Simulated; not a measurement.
# C₃H₇N: one molecule under many settings, part 2 of 2

Gaussian basis; the settings change from run to run.

## Step 9: BHLYP/STO-3G

Options: atoms shaken by 0.03 Å, relativity set to none, high accuracy.

in.yaml reads:

```yaml
crystal:
  periodic: [false, false, false]
  atoms:
    - {symbol: C, position_ang: [-0.577909, 1.600792, -0.100890]}
    - {symbol: C, position_ang: [0.246911, 0.336791, -0.275976]}
    - {symbol: C, position_ang: [0.021954, -0.728961, 0.340445]}
    - {symbol: N, position_ang: [0.777260, -1.978791, 0.235441]}
    - {symbol: H, position_ang: [-1.042363, 1.970804, -1.015796]}
    - {symbol: H, position_ang: [-1.346214, 1.451976, 0.664590]}
    - {symbol: H, position_ang: [0.083927, 2.438343, 0.202480]}
    - {symbol: H, position_ang: [1.048809, 0.381634, -1.091455]}
    - {symbol: H, position_ang: [-0.787113, -0.842666, 1.125200]}
    - {symbol: H, position_ang: [1.381597, -1.923056, -0.509085]}
    - {symbol: H, position_ang: [0.282864, -2.751207, 0.454167]}
basis:
  gaussian: {orbitals: STO-3G}
hamiltonian: {xc: {name: BHLYP}, pseudopotentials: {relativity: none}}
accuracy: high
output: {forces: true}
```

On the command line:

```console
$ dft run in.yaml --threads 2 --pin off --events-out ev --progress --plain --max-ram 4352MiB
```

Log:

```text
Functional definition: BHLYP
  name "BHLYP"
  cite "Becke, J. Chem. Phys. 98, 1372 (1993) doi:10.1063/1.464304"
  cite "Becke, Phys. Rev. A 38, 3098 (1988) doi:10.1103/PhysRevA.38.3098"
  cite "Lee, Yang & Parr, Phys. Rev. B 37, 785 (1988) doi:10.1103/PhysRevB.37.785"
  parameter a = 0.5
  exchange = (1 - a)*b88_x + a*exact_x
  correlation = lyp_c
537 factors; integrals over basis functions are off by at most 2.9e-9 eV
mean field evaluation 1: about -4651.5247 eV, gradient 1.2e1 eV
mean field evaluation 2: about -4651.9193 eV, gradient 6.2e0 eV
mean field evaluation 4: about -4652.0279 eV, gradient 4.0e-1 eV
mean field evaluation 8: about -4652.0569 eV, gradient 2.7e-3 eV
mean field evaluation 16: about -4652.0569 eV, gradient 2.6e-8 eV
mean field -4652.05692863 eV, -170.9599388496 hartree, gradient 2.5e-8 eV, S^2 0.000000; 0 other end points of the search recorded, 0 dependent functions left out
the calculation of the forces begins
reference -4652.05695256 eV, -170.9599397291 hartree; 16, 16 occupied and 11, 11 virtual orbitals, 537 factors
Total energy: -4652.05695256 eV, -170.9599397291 hartree
Atom 0 at    -0.577909     1.600792    -0.100890 Å, force     0.797162     0.963901     0.508029 eV/Å
Atom 1 at     0.246911     0.336791    -0.275976 Å, force     2.153417     5.902076    -5.377683 eV/Å
Atom 2 at     0.021954    -0.728961     0.340445 Å, force    -1.683475    -7.942194     4.935528 eV/Å
Atom 3 at     0.777260    -1.978791     0.235441 Å, force    -0.367645     7.429953     2.434463 eV/Å
Atom 4 at    -1.042363     1.970804    -1.015796 Å, force    -0.216461    -0.481652    -0.283660 eV/Å
Atom 5 at    -1.346214     1.451976     0.664590 Å, force     0.091444     0.127953    -0.135493 eV/Å
Atom 6 at     0.083927     2.438343     0.202480 Å, force    -0.387333    -0.497167     0.199605 eV/Å
Atom 7 at     1.048809     0.381634    -1.091455 Å, force    -1.348364    -0.067441     1.611089 eV/Å
Atom 8 at    -0.787113    -0.842666     1.125200 Å, force     1.023193     0.458740    -1.159316 eV/Å
Atom 9 at     1.381597    -1.923056    -0.509085 Å, force     2.612836    -0.923536    -3.419795 eV/Å
Atom 10 at     0.282864    -2.751207     0.454167 Å, force    -2.674774    -4.970633     0.687232 eV/Å
Dipole moment:    -0.100874    -0.146422    -0.140522 e Å
```

Run time: 1.8 s. Hardware: 2 threads of Arm Neoverse V1, shared host.

Largest force 9.501 eV/Å, dipole 1.09 D.

## Step 10: HSE06/def2-TZVPP

Options: D3(BJ) dispersion, the search for lower states set to full.

in.yaml reads:

```yaml
crystal:
  periodic: [false, false, false]
  atoms:
    - {symbol: C, position_ang: [-0.561539, 1.609887, -0.111043]}
    - {symbol: C, position_ang: [0.221953, 0.359139, -0.323157]}
    - {symbol: C, position_ang: [0.027837, -0.764353, 0.365401]}
    - {symbol: N, position_ang: [0.788442, -1.924061, 0.290702]}
    - {symbol: H, position_ang: [-1.058607, 1.939254, -1.029738]}
    - {symbol: H, position_ang: [-1.332341, 1.466533, 0.650244]}
    - {symbol: H, position_ang: [0.074582, 2.439583, 0.216546]}
    - {symbol: H, position_ang: [1.008798, 0.385043, -1.075683]}
    - {symbol: H, position_ang: [-0.753479, -0.802941, 1.121195]}
    - {symbol: H, position_ang: [1.376453, -1.988823, -0.526368]}
    - {symbol: H, position_ang: [0.273300, -2.776259, 0.442598]}
basis:
  gaussian: {orbitals: def2-TZVPP}
hamiltonian: {xc: {name: HSE06}, dispersion: d3bj}
scf: {lower_state_search: full}
output: {forces: true}
```

The command is unchanged.

Log:

```text
Functional definition: HSE06
  name "HSE06"
  cite "Heyd, Scuseria & Ernzerhof, J. Chem. Phys. 118, 8207 (2003) doi:10.1063/1.1564060"
  cite "Krukau, Vydrov, Izmaylov & Scuseria, J. Chem. Phys. 125, 224106 (2006) doi:10.1063/1.2404663"
  cite "Heyd & Scuseria, J. Chem. Phys. 120, 7274 (2004) doi:10.1063/1.1668634"
  cite "Ernzerhof & Perdew, J. Chem. Phys. 109, 3313 (1998) doi:10.1063/1.476928"
  cite "Perdew, Burke & Ernzerhof, Phys. Rev. Lett. 77, 3865 (1996) doi:10.1103/PhysRevLett.77.3865"
  parent pbe
  parameter a = 0.25
  parameter omega = 0.11/bohr
  # The whole range is PBE's own exchange, as in plane waves. The composition of these papers is wPBEh.
  exchange = pbe_x - a*pbe_x_sr(omega) + a*exact_x_sr(omega)
  correlation = pbe_c
1108 factors; their error is unknown
110 factors; integrals over basis functions are off by at most 4.5e-7 eV
mean field evaluation 1: about -4699.9245 eV, gradient 6.9e1 eV
mean field evaluation 2: about -4693.5175 eV, gradient 8.4e1 eV
mean field evaluation 4: about -4710.5468 eV, gradient 3.7e0 eV
mean field evaluation 8: about -4710.5768 eV, gradient 5.3e-1 eV
mean field evaluation 16: about -4710.5772 eV, gradient 3.8e-5 eV
mean field -4710.57715075 eV, -173.1105173462 hartree, gradient 3.8e-5 eV, S^2 0.000000; 0 other end points of the search recorded, 0 dependent functions left out
the calculation of the forces begins
reference -4710.57719148 eV, -173.1105188429 hartree; 16, 16 occupied and 206, 206 virtual orbitals, 1108 factors
Total energy: -4710.68455070 eV, -173.1144642215 hartree
Atom 0 at    -0.561539     1.609887    -0.111043 Å, force    -0.009799     0.018255     0.001873 eV/Å
Atom 1 at     0.221953     0.359139    -0.323157 Å, force     0.014740     0.021880    -0.024149 eV/Å
Atom 2 at     0.027837    -0.764353     0.365401 Å, force    -0.017714    -0.015785     0.025026 eV/Å
Atom 3 at     0.788442    -1.924061     0.290702 Å, force     0.009830    -0.024986    -0.009040 eV/Å
Atom 4 at    -1.058607     1.939254    -1.029738 Å, force     0.007546    -0.003074     0.016523 eV/Å
Atom 5 at    -1.332341     1.466533     0.650244 Å, force     0.011766     0.003689    -0.013080 eV/Å
Atom 6 at     0.074582     2.439583     0.216546 Å, force    -0.012477    -0.010761    -0.005902 eV/Å
Atom 7 at     1.008798     0.385043    -1.075683 Å, force    -0.013187    -0.002058     0.013316 eV/Å
Atom 8 at    -0.753479    -0.802941     1.121195 Å, force     0.013024     0.001372    -0.014519 eV/Å
Atom 9 at     1.376453    -1.988823    -0.526368 Å, force    -0.022423    -0.008406     0.022669 eV/Å
Atom 10 at     0.273300    -2.776259     0.442598 Å, force     0.018693     0.019874    -0.012718 eV/Å
Dipole moment:    -0.065945    -0.239753    -0.118201 e Å
```

Wall time 5 s (2 threads of Arm Neoverse V1, shared host).

Largest force 0.036 eV/Å, dipole 1.32 D.

## Step 11: All runs side by side

| level | charge | multiplicity | geometry | functions | energy (eV) | time |
| --- | --- | --- | --- | --- | --- | --- |
| rPW86-PBE/ANO-RCC-VTZP | -1 | 2 | shaken, point charge | 218 | -4731.000 | 26 s |
| PBE-QIDH/def2-mTZVPP | 0 | 1 | relaxed | 116 | -4708.863 | 6.5 s |
| HSE06/STO-3G | 0 | 1 | relaxed | 27 | -4650.299 | 0.85 s |
| wB97/6-31G | 0 | 1 | relaxed | 50 | -4712.329 | 2.6 s |
| RPA/def2-mTZVPP | 0 | 1 | relaxed | 116 | -4704.661 | 0.4 s |
| wB97/aug-pcseg-2 | 0 | 1 | relaxed | 345 | -4715.566 | 18 s |
| revPBE/aug-cc-pVTZ | 0 | 1 | relaxed | 345 | -4715.136 | 7 s |
| BHLYP/STO-3G | 0 | 1 | shaken | 27 | -4652.057 | 1.8 s |
| HSE06/def2-TZVPP | 0 | 1 | relaxed | 222 | -4710.685 | 5 s |

## Step 12: Summary of results

What follows sums up all 2 parts.

| quantity | value |
| --- | --- |
| runs | 9 |
| quickest | RPA/def2-mTZVPP, 0.4 s |
| slowest | rPW86-PBE/ANO-RCC-VTZP, 26 s |
| spread of total energies, same state and geometry | 65.3 eV |
| dipole, same state and geometry | 1.24 to 1.59 D |

rPW86-PBE/ANO-RCC-VTZP took 64 times as long as RPA/def2-mTZVPP. The jobs differ in tasks and options as well as level. Total energies at one charge and spin differ by 65 eV between levels, so only differences within one level mean anything. At the PBE0-D4/def2-TZVP geometry and in the same state, runs without warnings or point charges leave forces up to 1.73 eV/Å (HSE06/STO-3G), against 9.5 eV/Å where the atoms were moved. At that geometry and state the dipole changes by 28 % between the lowest and highest value.
